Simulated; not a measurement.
# CHAlB (sextet): correlated methods under varied settings

What do other methods and options give for CHAlB (sextet) at this geometry, and how long do they take?

The runs use an electronic-structure code, Gaussian basis; the settings change from run to run.

21 further runs of the same task are left out: 11 that didn't finish, 10 set aside as unsound or not needed. Runs told in other sessions of the task aren't counted.

### 1 What is computed

The geometry is a PBE0/def2-TZVP stationary point (not a proven minimum) of the parent state, kept for this charge and spin.

4 atoms, charge 0, spin multiplicity 6.

Atoms are counted from 1 here; the program's logs count them from 0.

Bond lengths: Al1–C2 1.877 Å, Al1–B3 2.270 Å, C2–B3 1.412 Å, C2–H4 1.082 Å. Angles: C2–Al1–B3 38.4°, Al1–C2–B3 86.1°, Al1–C2–H4 134.4°, B3–C2–H4 139.6°, Al1–B3–C2 55.6°.

### 2 BCCD(T) on UHF/STO-3G

Input file in.yaml:

```yaml
crystal:
  periodic: [false, false, false]
  atoms:
    - {symbol: Al, position_ang: [0.000000, 0.016173, 0.919434]}
    - {symbol: C, position_ang: [0.000000, 0.565027, -0.875065]}
    - {symbol: B, position_ang: [0.000000, -0.810360, -1.194541]}
    - {symbol: H, position_ang: [0.000000, 1.525932, -1.372524]}
basis:
  gaussian: {orbitals: STO-3G}
magnetization: {spin_polarized: true, initial_magnetization: 5}
correlation: {method: bccd_t, electrons: all}
```

Started as:

```
$ dft run in.yaml --threads 1 --pin off --events-out ev --progress --plain --max-ram 2393MiB
```

Output:

```text
Functional definition: HF
  name "HF"
  cite "Fock, Z. Phys. 61, 126 (1930) doi:10.1007/BF01340294"
  parent pbe
  exchange = exact_x
  correlation = 0
240 factors; integrals over basis functions are off by at most 8.0e-5 eV
mean field evaluation 1: about -8186.1327 eV, gradient 1.5e1 eV
mean field evaluation 2: about -8186.1972 eV, gradient 1.5e1 eV
mean field evaluation 4: about -8189.5746 eV, gradient 2.5e0 eV
mean field evaluation 8: about -8189.7167 eV, gradient 1.8e-1 eV
mean field evaluation 16: about -8189.0958 eV, gradient 5.4e0 eV
mean field evaluation 32: about -8187.3723 eV, gradient 2.3e0 eV
mean field evaluation 64: about -8187.4413 eV, gradient 3.0e-5 eV
mean field evaluation 96: about -8187.1926 eV, gradient 1.2e0 eV
mean field evaluation 128: about -8184.2338 eV, gradient 2.3e0 eV
mean field evaluation 160: about -8188.8443 eV, gradient 5.6e0 eV
mean field evaluation 192: about -8187.4468 eV, gradient 3.6e-1 eV
mean field evaluation 224: about -8187.7444 eV, gradient 8.3e-4 eV
mean field evaluation 256: about -8185.1158 eV, gradient 2.9e-3 eV
mean field evaluation 288: about -8189.7208 eV, gradient 8.9e-5 eV
mean field evaluation 320: about -8187.7515 eV, gradient 4.4e-2 eV
mean field evaluation 352: about -8187.7665 eV, gradient 5.3e-4 eV
mean field -8189.72082843 eV, -300.9666892526 hartree, gradient 2.1e-6 eV, S^2 8.775858; 11 other end points of the search recorded, 0 dependent functions left out
determinant -8189.72082843 eV, -300.9666892526 hartree, with singles and doubles -8192.42381608 eV, -301.0660222167 hartree
determinant -8189.55176530 eV, -300.9604762972 hartree, with singles and doubles -8192.18739995 eV, -301.0573340842 hartree
determinant -8189.06641768 eV, -300.9426401013 hartree, with singles and doubles -8192.37678983 eV, -301.0642940340 hartree
determinant -8187.76650896 eV, -300.8948693368 hartree, with singles and doubles -8190.03953115 eV, -300.9784013615 hartree
determinant -8187.74439879 eV, -300.8940568032 hartree, with singles and doubles -8190.09580395 eV, -300.9804693487 hartree
determinant -8187.44129247 eV, -300.8829178513 hartree, with singles and doubles -8190.32656312 eV, -300.9889495921 hartree
determinant -8189.72082843 eV, -300.9666892526 hartree, with singles and doubles -8192.44515903 eV, -301.0668065556 hartree
determinant -8189.55176530 eV, -300.9604762972 hartree, with singles and doubles -8192.33945370 eV, -301.0629219562 hartree
determinant -8189.06641768 eV, -300.9426401013 hartree, with singles and doubles -8192.38686136 eV, -301.0646641557 hartree
reference -8189.72082843 eV, -300.9666892526 hartree; 15, 10 occupied and 5, 10 virtual orbitals, 240 factors
second order -1.85447518 eV of doubles, -0.00000000 eV of singles
cycle   1  -2.71228598 eV  change    1.2e-2 eV  update   4.1e-2
cycle   2  -2.69151963 eV  change    2.1e-2 eV  update   9.7e-3
cycle   3  -2.68040338 eV  change    1.1e-2 eV  update   5.4e-3
cycle   4  -2.67826870 eV  change    2.1e-3 eV  update   3.4e-3
cycle   5  -2.67667561 eV  change    1.6e-3 eV  update   3.0e-3
cycle   6  -2.67580825 eV  change    8.7e-4 eV  update   2.7e-3
cycle   7  -2.67426067 eV  change    1.5e-3 eV  update   2.6e-3
cycle   8  -2.67132856 eV  change    2.9e-3 eV  update   2.3e-3
cycle   9  -2.67005442 eV  change    1.3e-3 eV  update   2.0e-3
cycle  10  -2.66723321 eV  change    2.8e-3 eV  update   1.9e-3
cycle  11  -2.66544765 eV  change    1.8e-3 eV  update   1.5e-3
cycle  12  -2.65973191 eV  change    5.7e-3 eV  update   1.1e-3
cycle  13  -2.65964774 eV  change    8.4e-5 eV  update   2.8e-4
cycle  14  -2.65821494 eV  change    1.4e-3 eV  update   1.9e-4
cycle  15  -2.65895753 eV  change   -7.4e-4 eV  update   8.1e-5
cycle  16  -2.65870130 eV  change    2.6e-4 eV  update   5.2e-5
cycle  17  -2.65864187 eV  change    5.9e-5 eV  update   1.5e-5
cycle  18  -2.65860791 eV  change    3.4e-5 eV  update   6.8e-6
cycle  19  -2.65859780 eV  change    1.0e-5 eV  update   2.7e-6
perturbative correction -0.11501987 eV, -0.0042269021 hartree
Total energy: -8192.49444609 eV, -301.0686178218 hartree
```

Run time: 2.9 s. Hardware: 1 thread of Intel Xeon at 2.60GHz, shared host.

From the report: ⟨S²⟩ of the determinant 8.776 (pure sextet: 8.75); correlation -2.7736 eV; largest double amplitude 0.12.

### 3 BCCD(T) on UHF/def2-SVP

in.yaml: that of step 2 with these lines changed.

```diff
@@ -8,4 +8,4 @@
 basis:
-  gaussian: {orbitals: STO-3G}
+  gaussian: {orbitals: def2-SVP}
 magnetization: {spin_polarized: true, initial_magnetization: 5}
-correlation: {method: bccd_t, electrons: all}
+correlation: {method: bccd_t, electrons: outside_noble_gas}
```

Same command.

Output:

```text
Functional definition: HF
  name "HF"
  cite "Fock, Z. Phys. 61, 126 (1930) doi:10.1007/BF01340294"
  parent pbe
  exchange = exact_x
  correlation = 0
502 factors; integrals over basis functions are off by at most 1.5e-3 eV
mean field evaluation 1: about -8286.6594 eV, gradient 1.5e1 eV
mean field evaluation 2: about -8286.7337 eV, gradient 1.5e1 eV
mean field evaluation 4: about -8289.0301 eV, gradient 3.2e0 eV
mean field evaluation 8: about -8289.0306 eV, gradient 1.9e0 eV
mean field evaluation 16: about -8290.1727 eV, gradient 9.9e-3 eV
mean field evaluation 32: about -8289.0960 eV, gradient 2.1e-1 eV
mean field evaluation 64: about -8287.6006 eV, gradient 9.8e0 eV
mean field evaluation 96: about -8288.1452 eV, gradient 1.2e0 eV
mean field evaluation 128: about -8289.2068 eV, gradient 1.6e-1 eV
mean field evaluation 160: about -8288.8113 eV, gradient 5.6e-4 eV
mean field evaluation 192: about -8288.1746 eV, gradient 1.5e-3 eV
mean field evaluation 224: about -8285.2330 eV, gradient 6.5e0 eV
mean field evaluation 256: about -8286.8033 eV, gradient 1.4e0 eV
mean field evaluation 288: about -8290.1550 eV, gradient 3.7e-1 eV
mean field evaluation 320: about -8288.7604 eV, gradient 7.6e-1 eV
mean field evaluation 352: about -8288.3828 eV, gradient 1.4e-3 eV
mean field evaluation 384: about -8287.2233 eV, gradient 7.3e-3 eV
mean field evaluation 416: about -8287.4100 eV, gradient 2.9e0 eV
mean field evaluation 448: about -8290.1721 eV, gradient 1.1e-1 eV
mean field evaluation 480: about -8288.3755 eV, gradient 3.6e-1 eV
mean field evaluation 512: about -8285.3800 eV, gradient 5.1e0 eV
mean field evaluation 544: about -8286.8402 eV, gradient 1.8e-2 eV
mean field evaluation 576: about -8287.7186 eV, gradient 8.6e0 eV
mean field evaluation 608: about -8289.2067 eV, gradient 6.5e-2 eV
mean field evaluation 640: about -8288.0753 eV, gradient 8.0e0 eV
mean field evaluation 672: about -8287.2200 eV, gradient 2.3e-1 eV
mean field evaluation 704: about -8289.1315 eV, gradient 3.2e-1 eV
mean field -8290.17267508 eV, -304.6582265284 hartree, gradient 2.3e-6 eV, S^2 8.757783; 16 other end points of the search recorded, 0 dependent functions left out
determinant -8290.17267508 eV, -304.6582265284 hartree, with singles and doubles -8295.63338861 eV, -304.8589040491 hartree
determinant -8289.21211586 eV, -304.6229266280 hartree, with singles and doubles -8294.78585407 eV, -304.8277577294 hartree
determinant -8289.20658061 eV, -304.6227232115 hartree, with singles and doubles -8294.80565014 eV, -304.8284852216 hartree
determinant -8289.09732083 eV, -304.6187079887 hartree, with singles and doubles -8294.79340226 eV, -304.8280351201 hartree
determinant -8288.81133134 eV, -304.6081980687 hartree, with singles and doubles -8294.11206387 eV, -304.8029963963 hartree
determinant -8288.38282922 eV, -304.5924509062 hartree, with singles and doubles -8293.93966342 eV, -304.7966607963 hartree
determinant -8288.17463082 eV, -304.5847997559 hartree, with singles and doubles -8293.43180659 eV, -304.7779974023 hartree
determinant -8287.22326031 eV, -304.5498375347 hartree, with singles and doubles -8292.59111470 eV, -304.7471025450 hartree
determinant -8286.84024754 eV, -304.5357620752 hartree, with singles and doubles -8292.45265658 eV, -304.7420143031 hartree
7 core orbitals not correlated: weight in the atoms' cores, before any rotation towards them, 1.000 or more for the frozen orbitals, at most 0.000 for the correlated occupied ones
reference -8290.17267508 eV, -304.6582265284 hartree; 8, 3 occupied and 36, 41 virtual orbitals, 502 factors
second order -4.72193929 eV of doubles, -0.00000000 eV of singles
cycle   1  -5.45012920 eV  change    1.1e-2 eV  update   8.3e-3
cycle   2  -5.45110003 eV  change   -9.7e-4 eV  update   2.8e-3
cycle   3  -5.45047165 eV  change    6.3e-4 eV  update   1.9e-3
cycle   4  -5.45018825 eV  change    2.8e-4 eV  update   1.3e-3
cycle   5  -5.45068182 eV  change   -4.9e-4 eV  update   9.2e-4
cycle   6  -5.45051933 eV  change    1.6e-4 eV  update   5.7e-4
cycle   7  -5.45048397 eV  change    3.5e-5 eV  update   3.3e-4
cycle   8  -5.45048356 eV  change    4.1e-7 eV  update   1.5e-4
cycle   9  -5.45046056 eV  change    2.3e-5 eV  update   6.0e-5
cycle  10  -5.45045128 eV  change    9.3e-6 eV  update   2.8e-5
cycle  11  -5.45045116 eV  change    1.2e-7 eV  update   1.4e-5
cycle  12  -5.45045255 eV  change   -1.4e-6 eV  update   6.0e-6
perturbative correction -0.21496537 eV, -0.0078998315 hartree
Total energy: -8295.83809300 eV, -304.8664267967 hartree
```

Run time: 9 s. Hardware: 1 thread of Intel Xeon at 2.60GHz, shared host.

From the report: ⟨S²⟩ of the determinant 8.758 (pure sextet: 8.75); correlation -5.6654 eV; largest double amplitude 0.04.

### 4 BCCD(T)/cc-pVDZ

in.yaml: that of step 3 with these lines changed.

```diff
@@ -8,4 +8,7 @@
 basis:
-  gaussian: {orbitals: def2-SVP}
+  gaussian: {orbitals: cc-pVDZ}
 magnetization: {spin_polarized: true, initial_magnetization: 5}
+hamiltonian: {xc: {name: B3LYP}}
 correlation: {method: bccd_t, electrons: outside_noble_gas}
+accuracy: high
+scf: {lower_state_search: light}
```

Same command.

Output:

```text
Functional definition: B3LYP
  name "B3LYP"
  cite "Stephens, Devlin, Chabalowski & Frisch, J. Phys. Chem. 98, 11623 (1994) doi:10.1021/j100096a001"
  cite "Becke, Phys. Rev. A 38, 3098 (1988) doi:10.1103/PhysRevA.38.3098"
  cite "Lee, Yang & Parr, Phys. Rev. B 37, 785 (1988) doi:10.1103/PhysRevB.37.785"
  cite "Vosko, Wilk & Nusair, Can. J. Phys. 58, 1200 (1980) doi:10.1139/p80-159"
  parameter a0 = 0.2
  parameter ax = 0.72
  parameter ac = 0.81
  exchange = (1 - a0 - ax)*slater_x + ax*b88_x + a0*exact_x
  correlation = (1 - ac)*vwn_rpa_c + ac*lyp_c
1125 factors; integrals over basis functions are off by at most 2.7e-9 eV
mean field evaluation 1: about -8308.8842 eV, gradient 3.3e1 eV
mean field evaluation 2: about -8309.0236 eV, gradient 3.3e1 eV
mean field evaluation 4: about -8316.0332 eV, gradient 6.4e0 eV
mean field evaluation 8: about -8317.2510 eV, gradient 2.0e0 eV
mean field evaluation 16: about -8317.3371 eV, gradient 8.8e-3 eV
mean field evaluation 32: about -8315.1060 eV, gradient 1.1e1 eV
mean field evaluation 64: about -8317.0202 eV, gradient 1.4e0 eV
mean field evaluation 96: about -8315.6568 eV, gradient 3.2e0 eV
mean field -8317.33707658 eV, -305.6564998708 hartree, gradient 5.0e-8 eV, S^2 8.752461; 7 other end points of the search recorded, 0 dependent functions left out
7 core orbitals not correlated: weight in the atoms' cores, before any rotation towards them, 1.000 or more for the frozen orbitals, at most 0.000 for the correlated occupied ones
reference -8293.36694594 eV, -304.7756138173 hartree; 8, 3 occupied and 36, 41 virtual orbitals, 1125 factors
second order -5.05624376 eV of doubles, -0.20798493 eV of singles
cycle   1  -5.63081423 eV  change   -3.7e-1 eV  update   5.8e-2
cycle   2  -5.78169183 eV  change   -1.5e-1 eV  update   2.1e-2
cycle   3  -5.82158696 eV  change   -4.0e-2 eV  update   1.1e-2
cycle   4  -5.82333002 eV  change   -1.7e-3 eV  update   5.3e-3
cycle   5  -5.82368139 eV  change   -3.5e-4 eV  update   3.1e-3
cycle   6  -5.82335419 eV  change    3.3e-4 eV  update   2.1e-3
cycle   7  -5.82354604 eV  change   -1.9e-4 eV  update   1.4e-3
cycle   8  -5.82351824 eV  change    2.8e-5 eV  update   8.6e-4
cycle   9  -5.82354387 eV  change   -2.6e-5 eV  update   5.3e-4
cycle  10  -5.82367308 eV  change   -1.3e-4 eV  update   2.8e-4
cycle  11  -5.82369439 eV  change   -2.1e-5 eV  update   1.3e-4
cycle  12  -5.82368673 eV  change    7.7e-6 eV  update   4.9e-5
cycle  13  -5.82365852 eV  change    2.8e-5 eV  update   2.2e-5
cycle  14  -5.82365585 eV  change    2.7e-6 eV  update   9.8e-6
cycle  15  -5.82365542 eV  change    4.3e-7 eV  update   4.5e-6
cycle  16  -5.82365526 eV  change    1.5e-7 eV  update   2.0e-6
cycle  17  -5.82365510 eV  change    1.6e-7 eV  update   8.8e-7
cycle  18  -5.82365486 eV  change    2.4e-7 eV  update   3.4e-7
cycle  19  -5.82365484 eV  change    2.7e-8 eV  update   1.3e-7
cycle  20  -5.82365482 eV  change    1.9e-8 eV  update   7.0e-8
cycle  21  -5.82365480 eV  change    1.3e-8 eV  update   4.8e-8
cycle  22  -5.82365481 eV  change   -3.7e-9 eV  update   3.5e-8
cycle  23  -5.82365480 eV  change    3.4e-9 eV  update   2.5e-8
cycle  24  -5.82365481 eV  change   -7.0e-9 eV  update   2.0e-8
cycle  25  -5.82365475 eV  change    5.9e-8 eV  update   9.6e-8
cycle  26  -5.82365476 eV  change   -1.2e-8 eV  update   3.4e-8
cycle  27  -5.82365476 eV  change    2.3e-9 eV  update   1.4e-8
cycle  28  -5.82365476 eV  change    1.2e-9 eV  update   6.9e-9
cycle  29  -5.82365476 eV  change    1.4e-9 eV  update   3.8e-9
cycle  30  -5.82365476 eV  change   1.0e-10 eV  update   2.4e-9
cycle  31  -5.82365476 eV  change  -1.8e-10 eV  update   1.7e-9
cycle  32  -5.82365476 eV  change  -7.3e-11 eV  update  9.2e-10
perturbative correction -0.21590907 eV, -0.0079345120 hartree
Total energy: -8299.40650977 eV, -304.9975636942 hartree
```

Run time: 14 s. Hardware: 1 thread of Intel Xeon at 2.60GHz, shared host; peak memory 0.26 GiB.

From the report: ⟨S²⟩ of the determinant 8.752 (pure sextet: 8.75); correlation -6.0396 eV; largest double amplitude 0.03.

### 5 CISD/cc-pVDZ

Input file in.yaml:

```yaml
crystal:
  periodic: [false, false, false]
  atoms:
    - {symbol: Al, position_ang: [0.000000, 0.016173, 0.919434]}
    - {symbol: C, position_ang: [0.000000, 0.565027, -0.875065]}
    - {symbol: B, position_ang: [0.000000, -0.810360, -1.194541]}
    - {symbol: H, position_ang: [0.000000, 1.525932, -1.372524]}
basis:
  gaussian: {orbitals: cc-pVDZ}
magnetization: {spin_polarized: false, initial_magnetization: 5}
correlation: {active_space: {ras: {orbitals: [3, 5, 36], electrons: 11, max_holes: 2, max_particles: 2}, fixed_orbitals: true}}
accuracy: high
```

Launched as before.

Output:

```text
Functional definition: HF
  name "HF"
  cite "Fock, Z. Phys. 61, 126 (1930) doi:10.1007/BF01340294"
  parent pbe
  exchange = exact_x
  correlation = 0
1125 factors; integrals over basis functions are off by at most 2.7e-9 eV
mean field evaluation 1: about -8291.2210 eV, gradient 1.3e1 eV
mean field evaluation 2: about -8291.3209 eV, gradient 1.3e1 eV
mean field evaluation 4: about -8293.5744 eV, gradient 2.0e0 eV
mean field evaluation 8: about -8293.6855 eV, gradient 4.6e-1 eV
mean field evaluation 16: about -8293.6951 eV, gradient 2.9e-5 eV
mean field evaluation 32: about -8293.5515 eV, gradient 1.9e0 eV
mean field -8293.69511740 eV, -304.7876738961 hartree, gradient 1.8e-8 eV, S^2 8.750000; 5 other end points of the search recorded, 0 dependent functions left out
reference -8293.69511740 eV, -304.7876738961 hartree; 15, 10 occupied and 36, 41 virtual orbitals, 1125 factors
state -8298.95922770 eV, -304.9811263813 hartree
Total energy: -8298.95922770 eV, -304.9811263813 hartree
```

It took 14 s on 1 thread of Intel Xeon at 2.60GHz, shared host.

From the report: 294,354 determinants.

### 6 The runs in one table

Where basis and cores are those of an earlier UCCSDT(Q)/cc-pVDZ run (-8299.5343 eV), and the records show the same count of frozen orbitals and kind of state, the miss against it is given; a blank cell means that this couldn't be shown.

| level | correlated | functions | energy (eV) | from UCCSDT(Q) (meV) | time |
| --- | --- | --- | --- | --- | --- |
| BCCD(T) on UHF/STO-3G | all | 20 | -8192.4944 |  | 2.9 s |
| BCCD(T) on UHF/def2-SVP | outside noble gas | 51 | -8295.8381 |  | 9 s |
| BCCD(T)/cc-pVDZ (on B3LYP orbitals) | outside noble gas | 51 | -8299.4065 | 127.8 | 14 s |
| CISD/cc-pVDZ | outside noble gas | 51 | -8298.9592 | 575.1 | 14 s |

### 7 What came out

| quantity | value |
| --- | --- |
| runs | 4 |
| quickest | BCCD(T) on UHF/STO-3G, 2.9 s |
| slowest | BCCD(T)/cc-pVDZ (on B3LYP orbitals), 14 s |

Total energies in different bases, with other cores or another treatment of relativity can't be set against each other. BCCD(T)/cc-pVDZ (on B3LYP orbitals) took 5 times as long as BCCD(T) on UHF/STO-3G; the jobs differ in more than the method. Among the correlated runs with a miss given, it spans +128 to +575 meV. Cores frozen from Kohn-Sham orbitals shift the total energy.
